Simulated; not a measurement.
# MgSiH2 (singlet): wave-function methods side by side at distance Si1–H3 = 1.828 Å, 6-31G, part 2 of 2

Gaussian basis; 6-31G, core rule «outside noble gas», up to 10 orbitals frozen.

## (8) CCSDT(Q) on UHF

in.yaml

```yaml
crystal:
  periodic: [false, false, false]
  atoms:
    - {symbol: Si, position_ang: [0.000000, -0.081238, 1.273696]}
    - {symbol: Mg, position_ang: [0.000000, 0.020539, -1.395256]}
    - {symbol: H, position_ang: [0.000000, 1.746753, 1.267858]}
    - {symbol: H, position_ang: [0.000000, 0.021621, -3.113871]}
basis:
  gaussian: {orbitals: 6-31G}
magnetization: {spin_polarized: true, initial_magnetization: 0}
correlation: {method: ccsdt_q, electrons: outside_noble_gas}
```

On the command line:

```sh
dft run in.yaml --threads 1 --pin off --events-out ev --progress --plain --max-ram 2393MiB
```

Log:

```text
Functional definition: HF
  name "HF"
  cite "Fock, Z. Phys. 61, 126 (1930) doi:10.1007/BF01340294"
  parent pbe
  exchange = exact_x
  correlation = 0
613 factors; integrals over basis functions are off by at most 1.7e-7 eV
mean field evaluation 1: about -13320.4351 eV, gradient 5.9e0 eV
mean field evaluation 2: about -13320.4674 eV, gradient 5.9e0 eV
mean field evaluation 4: about -13321.1588 eV, gradient 5.8e-1 eV
mean field evaluation 8: about -13321.1692 eV, gradient 1.8e-3 eV
mean field evaluation 16: about -13321.3580 eV, gradient 9.2e-3 eV
mean field evaluation 32: about -13321.1692 eV, gradient 1.1e-4 eV
mean field evaluation 64: about -13320.0574 eV, gradient 3.9e0 eV
mean field evaluation 96: about -13320.9523 eV, gradient 1.6e-4 eV
mean field evaluation 128: about -13320.4247 eV, gradient 2.3e0 eV
mean field evaluation 160: about -13320.4382 eV, gradient 3.2e0 eV
mean field evaluation 192: about -13319.2168 eV, gradient 5.4e-2 eV
mean field evaluation 224: about -13319.0848 eV, gradient 2.7e0 eV
mean field evaluation 256: about -13318.4894 eV, gradient 6.2e-2 eV
mean field evaluation 288: about -13318.4898 eV, gradient 3.4e-4 eV
mean field evaluation 320: about -13320.9485 eV, gradient 1.7e-1 eV
mean field evaluation 352: about -13321.1684 eV, gradient 8.8e-2 eV
mean field evaluation 384: about -13319.2164 eV, gradient 1.1e-1 eV
mean field evaluation 416: about -13318.4885 eV, gradient 1.2e-1 eV
mean field -13321.35800281 eV, -489.5508770623 hartree, gradient 2.9e-6 eV, S^2 0.635835; 14 other end points of the search recorded, 0 dependent functions left out
determinant -13321.35800281 eV, -489.5508770623 hartree, with singles and doubles -13323.58156745 eV, -489.6325915558 hartree
determinant -13320.95226111 eV, -489.5359663299 hartree, with singles and doubles -13323.22685998 eV, -489.6195562966 hartree
determinant -13319.21689976 eV, -489.4721929766 hartree, with singles and doubles -13321.16820327 eV, -489.5439020580 hartree
determinant -13318.48976175 eV, -489.4454711477 hartree, with singles and doubles -13321.01371154 eV, -489.5382245916 hartree
determinant -13321.35800281 eV, -489.5508770623 hartree, with singles and doubles -13323.59283428 eV, -489.6330056042 hartree
determinant -13320.95226111 eV, -489.5359663299 hartree, with singles and doubles -13323.29323900 eV, -489.6219956808 hartree
determinant -13321.16919297 eV, -489.5439384288 hartree, with singles and doubles -13323.59485825 eV, -489.6330799838 hartree
determinant -13321.16919297 eV, -489.5439384288 hartree, with singles and doubles -13323.59482274 eV, -489.6330786789 hartree
10 core orbitals not correlated: weight in the atoms' cores, before any rotation towards them, 1.000 or more for the frozen orbitals, at most 0.000 for the correlated occupied ones
reference -13321.35800281 eV, -489.5508770623 hartree; 4, 4 occupied and 16, 16 virtual orbitals, 613 factors
second order -1.50378785 eV of doubles, -0.00000000 eV of singles
cycle   1  -1.92109021 eV  change   -4.2e-1 eV  update   7.5e-2
cycle   2  -2.23018134 eV  change   -3.1e-1 eV  update   4.1e-2
cycle   3  -2.26904531 eV  change   -3.9e-2 eV  update   1.7e-2
cycle   4  -2.28172422 eV  change   -1.3e-2 eV  update   1.1e-2
cycle   5  -2.28673668 eV  change   -5.0e-3 eV  update   5.8e-3
cycle   6  -2.28782889 eV  change   -1.1e-3 eV  update   3.1e-3
cycle   7  -2.28871595 eV  change   -8.9e-4 eV  update   2.1e-3
cycle   8  -2.28932729 eV  change   -6.1e-4 eV  update   1.5e-3
cycle   9  -2.28927543 eV  change    5.2e-5 eV  update   1.3e-3
cycle  10  -2.28908247 eV  change    1.9e-4 eV  update   1.2e-3
cycle  11  -2.28925293 eV  change   -1.7e-4 eV  update   1.2e-3
cycle  12  -2.28931192 eV  change   -5.9e-5 eV  update   1.2e-3
cycle  13  -2.28953758 eV  change   -2.3e-4 eV  update   1.2e-3
cycle  14  -2.28960066 eV  change   -6.3e-5 eV  update   1.2e-3
cycle  15  -2.28964246 eV  change   -4.2e-5 eV  update   1.1e-3
cycle  16  -2.28983754 eV  change   -2.0e-4 eV  update   1.1e-3
cycle  17  -2.29089191 eV  change   -1.1e-3 eV  update   1.1e-3
cycle  18  -2.29125068 eV  change   -3.6e-4 eV  update   1.1e-3
cycle  19  -2.29251794 eV  change   -1.3e-3 eV  update   9.9e-4
cycle  20  -2.29247715 eV  change    4.1e-5 eV  update   3.6e-3
cycle  21  -2.29264611 eV  change   -1.7e-4 eV  update   4.7e-3
cycle  22  -2.29265630 eV  change   -1.0e-5 eV  update   6.8e-3
cycle  23  -2.29295082 eV  change   -2.9e-4 eV  update   5.3e-3
cycle  24  -2.29352126 eV  change   -5.7e-4 eV  update   3.2e-3
cycle  25  -2.29465560 eV  change   -1.1e-3 eV  update   1.1e-3
cycle  26  -2.29504685 eV  change   -3.9e-4 eV  update   1.4e-3
cycle  27  -2.29535879 eV  change   -3.1e-4 eV  update   5.1e-4
cycle  28  -2.29584210 eV  change   -4.8e-4 eV  update   3.0e-4
cycle  29  -2.29580594 eV  change    3.6e-5 eV  update   2.2e-4
cycle  30  -2.29578301 eV  change    2.3e-5 eV  update   3.1e-5
cycle  31  -2.29576618 eV  change    1.7e-5 eV  update   1.8e-5
cycle  32  -2.29576863 eV  change   -2.4e-6 eV  update   8.6e-6
cycle  33  -2.29577084 eV  change   -2.2e-6 eV  update   6.3e-6
cycle  34  -2.29577150 eV  change   -6.7e-7 eV  update   5.7e-6
cycle  35  -2.29577130 eV  change    2.1e-7 eV  update   1.2e-6
cycle  36  -2.29577173 eV  change   -4.3e-7 eV  update   1.2e-6
cycle  37  -2.29577133 eV  change    3.9e-7 eV  update   3.1e-7
cycle  38  -2.29577104 eV  change    2.9e-7 eV  update   1.9e-7
perturbative correction -0.00406902 eV, -0.0001495338 hartree
Total energy: -13323.65784287 eV, -489.6353946259 hartree
```

Run time: 5 s. Hardware: 1 thread of Arm Neoverse V1, shared host.

From the report: ⟨S²⟩ of the determinant 0.636 (pure singlet: 0.00); correlation -2.2998 eV; T1 0.114; largest double amplitude 0.10. 

## (9) CCSDTQ on RHF

Changes to in.yaml since step 8:

```diff
@@ -9,3 +9,3 @@
   gaussian: {orbitals: 6-31G}
-magnetization: {spin_polarized: true, initial_magnetization: 0}
-correlation: {method: ccsdt_q, electrons: outside_noble_gas}
+magnetization: {spin_polarized: false}
+correlation: {method: ccsdtq, electrons: outside_noble_gas}
```

Same command.

Log:

```text
Functional definition: HF
  name "HF"
  cite "Fock, Z. Phys. 61, 126 (1930) doi:10.1007/BF01340294"
  parent pbe
  exchange = exact_x
  correlation = 0
613 factors; integrals over basis functions are off by at most 1.7e-7 eV
mean field evaluation 1: about -13320.4351 eV, gradient 8.3e0 eV
mean field evaluation 2: about -13320.4674 eV, gradient 8.4e0 eV
mean field evaluation 4: about -13321.1588 eV, gradient 8.2e-1 eV
mean field evaluation 8: about -13321.1692 eV, gradient 1.1e-3 eV
mean field evaluation 16: about -13321.1691 eV, gradient 6.4e-2 eV
mean field evaluation 32: about -13321.1692 eV, gradient 2.8e-6 eV
mean field evaluation 64: about -13318.4898 eV, gradient 9.8e-4 eV
mean field -13321.16919297 eV, -489.5439384288 hartree, gradient 2.8e-6 eV, S^2 0.000000; 2 other end points of the search recorded, 0 dependent functions left out; unrestricted orbitals would lower it
determinant -13321.16919297 eV, -489.5439384288 hartree, with singles and doubles -13323.59486471 eV, -489.6330802210 hartree
determinant -13318.48976175 eV, -489.4454711477 hartree, with singles and doubles -13321.01275622 eV, -489.5381894843 hartree
10 core orbitals not correlated: weight in the atoms' cores, before any rotation towards them, 1.000 or more for the frozen orbitals, at most 0.000 for the correlated occupied ones
reference -13321.16919297 eV, -489.5439384288 hartree; 4, 4 occupied and 16, 16 virtual orbitals, 613 factors
second order -1.66676301 eV of doubles, -0.00000000 eV of singles
cycle   1  -2.11831301 eV  change   -4.5e-1 eV  update   7.9e-2
cycle   2  -2.44526271 eV  change   -3.3e-1 eV  update   4.1e-2
cycle   3  -2.47976288 eV  change   -3.5e-2 eV  update   1.5e-2
cycle   4  -2.48668457 eV  change   -6.9e-3 eV  update   8.5e-3
cycle   5  -2.49016661 eV  change   -3.5e-3 eV  update   4.3e-3
cycle   6  -2.49072485 eV  change   -5.6e-4 eV  update   2.6e-3
cycle   7  -2.49047842 eV  change    2.5e-4 eV  update   1.6e-3
cycle   8  -2.49120704 eV  change   -7.3e-4 eV  update   1.1e-3
cycle   9  -2.49129656 eV  change   -9.0e-5 eV  update   7.5e-4
cycle  10  -2.49101265 eV  change    2.8e-4 eV  update   2.1e-4
cycle  11  -2.49101260 eV  change    5.4e-8 eV  update   1.5e-4
cycle  12  -2.49099905 eV  change    1.4e-5 eV  update   8.6e-5
cycle  13  -2.49104366 eV  change   -4.5e-5 eV  update   4.3e-5
cycle  14  -2.49106344 eV  change   -2.0e-5 eV  update   2.2e-5
cycle  15  -2.49106421 eV  change   -7.7e-7 eV  update   8.8e-6
cycle  16  -2.49105913 eV  change    5.1e-6 eV  update   4.8e-6
cycle  17  -2.49105634 eV  change    2.8e-6 eV  update   2.5e-6
cycle  18  -2.49105565 eV  change    6.9e-7 eV  update   1.3e-6
cycle  19  -2.49105610 eV  change   -4.5e-7 eV  update   1.1e-6
cycle  20  -2.49105688 eV  change   -7.8e-7 eV  update   6.2e-7
Total energy: -13323.66024985 eV, -489.6354830806 hartree
```

Wall time 9 s (1 thread of Arm Neoverse V1, shared host).

From the report: correlation -2.4911 eV; T1 0.021; largest double amplitude 0.10.

## (10) CASSCF and MRCISD+Q, 2 electrons in 2 orbitals

Changes to in.yaml since step 9:

```diff
@@ -9,3 +9,2 @@
   gaussian: {orbitals: 6-31G}
-magnetization: {spin_polarized: false}
-correlation: {method: ccsdtq, electrons: outside_noble_gas}
+correlation: {method: fic_mrcisd_q, electrons: outside_noble_gas, active_space: {window: {electrons: 2, orbitals: 2}}}
```

The command is unchanged.

Log:

```text
Functional definition: HF
  name "HF"
  cite "Fock, Z. Phys. 61, 126 (1930) doi:10.1007/BF01340294"
  parent pbe
  exchange = exact_x
  correlation = 0
336 factors; integrals over basis functions are off by at most 2.0e-4 eV
mean field evaluation 1: about -13320.4352 eV, gradient 8.3e0 eV
mean field evaluation 2: about -13320.4673 eV, gradient 8.4e0 eV
mean field evaluation 4: about -13321.1588 eV, gradient 8.2e-1 eV
mean field evaluation 8: about -13321.1691 eV, gradient 1.0e-3 eV
mean field evaluation 16: about -13318.4896 eV, gradient 2.5e-2 eV
mean field -13321.16907763 eV, -489.5439341902 hartree, gradient 2.5e-6 eV, S^2 0.000000; 2 other end points of the search recorded, 0 dependent functions left out; unrestricted orbitals would lower it
reference -13321.16907763 eV, -489.5439341902 hartree; 14, 14 occupied and 16, 16 virtual orbitals, 336 factors
state -13321.77046423 eV, -489.5660347403 hartree
contracted CI cycle   1: correlation 0.00000000 eV, 0.0000000000 hartree, residual 7.32e0 eV
contracted CI cycle   2: correlation -1.64456625 eV, -0.0604366950 hartree, residual 1.65e0 eV
contracted CI cycle   3: correlation -1.74127995 eV, -0.0639908580 hartree, residual 6.52e-1 eV
contracted CI cycle   4: correlation -1.75457161 eV, -0.0644793172 hartree, residual 2.65e-1 eV
contracted CI cycle   5: correlation -1.75704545 eV, -0.0645702292 hartree, residual 1.25e-1 eV
contracted CI cycle   6: correlation -1.75763895 eV, -0.0645920401 hartree, residual 5.55e-2 eV
contracted CI cycle   7: correlation -1.75775519 eV, -0.0645963120 hartree, residual 2.57e-2 eV
contracted CI cycle   8: correlation -1.75778318 eV, -0.0645973402 hartree, residual 1.31e-2 eV
contracted CI cycle   9: correlation -1.75778969 eV, -0.0645975795 hartree, residual 6.81e-3 eV
contracted CI cycle  10: correlation -1.75779103 eV, -0.0645976287 hartree, residual 2.83e-3 eV
contracted CI cycle  11: correlation -1.75779127 eV, -0.0645976376 hartree, residual 1.25e-3 eV
contracted CI cycle  12: correlation -1.75779131 eV, -0.0645976393 hartree, residual 6.57e-4 eV
state -13321.77046423 eV, -489.5660347403 hartree; corrected -13323.66780142 eV, -489.6357605957 hartree
state -13321.50531812 eV, -489.5562908003 hartree
contracted CI cycle   1: correlation 0.00000000 eV, 0.0000000000 hartree, residual 8.00e0 eV
contracted CI cycle   2: correlation -1.85921586 eV, -0.0683249228 hartree, residual 1.67e0 eV
contracted CI cycle   3: correlation -1.97423303 eV, -0.0725517257 hartree, residual 6.06e-1 eV
contracted CI cycle   4: correlation -1.98730034 eV, -0.0730319404 hartree, residual 2.56e-1 eV
contracted CI cycle   5: correlation -1.99041154 eV, -0.0731462748 hartree, residual 1.45e-1 eV
contracted CI cycle   6: correlation -1.99149423 eV, -0.0731860629 hartree, residual 9.33e-2 eV
contracted CI cycle   7: correlation -1.99193013 eV, -0.0732020820 hartree, residual 5.67e-2 eV
contracted CI cycle   8: correlation -1.99206005 eV, -0.0732068567 hartree, residual 2.83e-2 eV
contracted CI cycle   9: correlation -1.99208949 eV, -0.0732079384 hartree, residual 1.22e-2 eV
contracted CI cycle  10: correlation -1.99209470 eV, -0.0732081298 hartree, residual 5.22e-3 eV
contracted CI cycle  11: correlation -1.99209566 eV, -0.0732081652 hartree, residual 1.93e-3 eV
contracted CI cycle  12: correlation -1.99209579 eV, -0.0732081701 hartree, residual 7.14e-4 eV
state -13321.50531812 eV, -489.5562908003 hartree; corrected -13323.66715692 eV, -489.6357369110 hartree
state -13321.77046423 eV, -489.5660347403 hartree; corrected -13323.66780142 eV, -489.6357605957 hartree
Total energy: -13323.66780142 eV, -489.6357605957 hartree
```

It took 0.78 s on 1 thread of Arm Neoverse V1, shared host.

From the report: 4 determinants; active occupations 1.94, 0.06.

## (11) CASSCF and NEVPT2, 2 electrons in 2 orbitals

Changes to in.yaml since step 10:

```diff
@@ -9,2 +9,2 @@
   gaussian: {orbitals: 6-31G}
-correlation: {method: fic_mrcisd_q, electrons: outside_noble_gas, active_space: {window: {electrons: 2, orbitals: 2}}}
+correlation: {method: sc_nevpt2, electrons: outside_noble_gas, active_space: {window: {electrons: 2, orbitals: 2}}}
```

Same command.

Log:

```text
Functional definition: HF
  name "HF"
  cite "Fock, Z. Phys. 61, 126 (1930) doi:10.1007/BF01340294"
  parent pbe
  exchange = exact_x
  correlation = 0
336 factors; integrals over basis functions are off by at most 2.0e-4 eV
mean field evaluation 1: about -13320.4352 eV, gradient 8.3e0 eV
mean field evaluation 2: about -13320.4673 eV, gradient 8.4e0 eV
mean field evaluation 4: about -13321.1588 eV, gradient 8.2e-1 eV
mean field evaluation 8: about -13321.1691 eV, gradient 1.0e-3 eV
mean field evaluation 16: about -13318.4896 eV, gradient 2.5e-2 eV
mean field -13321.16907763 eV, -489.5439341902 hartree, gradient 2.5e-6 eV, S^2 0.000000; 2 other end points of the search recorded, 0 dependent functions left out; unrestricted orbitals would lower it
reference -13321.16907763 eV, -489.5439341902 hartree; 14, 14 occupied and 16, 16 virtual orbitals, 336 factors
state -13321.77046423 eV, -489.5660347403 hartree
state -13321.77046423 eV, -489.5660347403 hartree; corrected -13323.02050623 eV, -489.6119729364 hartree
state -13321.50531812 eV, -489.5562908003 hartree
state -13321.50531812 eV, -489.5562908003 hartree; corrected -13322.91229817 eV, -489.6079963635 hartree
state -13321.77046423 eV, -489.5660347403 hartree; corrected -13323.02050623 eV, -489.6119729364 hartree
Total energy: -13323.02050623 eV, -489.6119729364 hartree
```

It took 0.54 s on 1 thread of Arm Neoverse V1, shared host.

From the report: 4 determinants; active occupations 1.94, 0.06.

## (12) Full CI

Changes to in.yaml since step 11:

```diff
@@ -9,2 +9,2 @@
   gaussian: {orbitals: 6-31G}
-correlation: {method: sc_nevpt2, electrons: outside_noble_gas, active_space: {window: {electrons: 2, orbitals: 2}}}
+correlation: {method: fci, electrons: outside_noble_gas}
```

The command is unchanged.

Log:

```text
Functional definition: HF
  name "HF"
  cite "Fock, Z. Phys. 61, 126 (1930) doi:10.1007/BF01340294"
  parent pbe
  exchange = exact_x
  correlation = 0
613 factors; integrals over basis functions are off by at most 1.7e-7 eV
mean field evaluation 1: about -13320.4351 eV, gradient 8.3e0 eV
mean field evaluation 2: about -13320.4674 eV, gradient 8.4e0 eV
mean field evaluation 4: about -13321.1588 eV, gradient 8.2e-1 eV
mean field evaluation 8: about -13321.1692 eV, gradient 1.1e-3 eV
mean field evaluation 16: about -13318.4898 eV, gradient 2.5e-2 eV
mean field -13321.16919297 eV, -489.5439384288 hartree, gradient 2.8e-6 eV, S^2 0.000000; 2 other end points of the search recorded, 0 dependent functions left out; unrestricted orbitals would lower it
10 core orbitals not correlated: weight in the atoms' cores, before any rotation towards them, 1.000 or more for the frozen orbitals, at most 0.000 for the correlated occupied ones
reference -13321.16919297 eV, -489.5439384288 hartree; 4, 4 occupied and 16, 16 virtual orbitals, 613 factors
state -13323.66047937 eV, -489.6354915154 hartree
Total energy: -13323.66047937 eV, -489.6354915154 hartree
```

It took 71 s on 1 thread of Arm Neoverse V1, shared host; peak memory 1.1 GiB.

From the report: 11,765,097 determinants, symmetry A'.

## (13) How many determinants matter

Natural occupations of the FCI state about the gap (report; correlated orbitals 1 to 10): 1.962, 1.956, 1.929, 1.909, 0.066, 0.058, 0.053, 0.019, 0.013, 0.010. The count of effectively unpaired electrons, Σ n²(2 − n)², is 0.10; a single determinant of this spin has 0.

## (14) All levels against the top one

The yardstick is full CI for this spin, exact in this basis with these frozen cores. Rows without a time are mean-field rows or come out of runs for another level: lower rungs of the coupled-cluster runs, CASSCF and MRCISD of the multireference runs, or the Hartree-Fock search. The times of RCCSD(T), UCCSD(T) include forces.

| method | energy from the lowest RHF (meV) | from FCI (meV) | time |
| --- | --- | --- | --- |
| RHF | 0.0 | +2491.4 |  |
| UHF | -188.8 | +2302.6 |  |
| RMP2 | -1666.7 | +824.7 |  |
| UMP2 | -1692.6 | +798.8 |  |
| CISD | -2272.2 | +219.2 | 0.51 s |
| RCCSD | -2425.6 | +65.8 |  |
| UCCSD | -2423.6 | +67.8 |  |
| RCCSD(T) | -2468.6 | +22.8 | 0.6 s |
| UCCSD(T) | -2465.7 | +25.7 | 2.4 s |
| BCCD(T) | -2468.7 | +22.7 | 0.45 s |
| RCCSDT | -2485.5 | +5.9 |  |
| UCCSDT | -2484.7 | +6.7 |  |
| RCCSDT(Q) | -2489.7 | +1.7 | 0.96 s |
| UCCSDT(Q) | -2488.8 | +2.6 | 5 s |
| RCCSDTQ | -2491.2 | +0.2 | 9 s |
| CASSCF pair | -601.4 | +1890.0 |  |
| NEVPT2 pair | -1851.4 | +640.0 | 0.54 s |
| MRCISD pair | -2359.2 | +132.2 |  |
| MRCISD+Q pair | -2498.7 | -7.3 | 0.78 s |
| FCI | -2491.4 | 0 | 71 s |

Among the levels timed on like hardware and quicker than the yardstick, those that no quicker one beats, quickest first: BCCD(T) (0.45 s, +22.7 meV); MRCISD+Q pair (0.78 s, -7.3 meV); RCCSDT(Q) (0.96 s, +1.7 meV); RCCSDTQ (9 s, +0.2 meV). Runs this short are mostly start-up, so their order is noise.

## (15) Results

What follows sums up all 2 parts.

| quantity | value |
| --- | --- |
| FCI from the RHF energy | -2.4914 eV |
| RMP2 from FCI | +824.7 meV |
| UMP2 from FCI | +798.8 meV |
| RCCSD from FCI | +65.8 meV |
| RCCSD(T) from FCI | +22.8 meV |
| UCCSD(T) from FCI | +25.7 meV |
| RCCSDT(Q) from FCI | +1.7 meV |
| UCCSDT(Q) from FCI | +2.6 meV |
| NEVPT2 pair from FCI | +640.0 meV |
| MRCISD+Q pair from FCI | -7.3 meV |
| levels within 1 kcal/mol (43 meV) | RCCSD(T), UCCSD(T), BCCD(T), RCCSDT, UCCSDT, RCCSDT(Q), UCCSDT(Q), RCCSDTQ, MRCISD+Q pair |
| T1 diagnostic | 0.020 |
| effectively unpaired electrons | 0.10 |

RCCSD(T) misses by +22.8 meV, 0.9 % of the correlation energy. One determinant dominates. Of the multireference levels listed MRCISD+Q pair comes nearest in total energy (-7.3 meV), which doesn't show that its space is the better one. These misses are within one basis, not against nature.
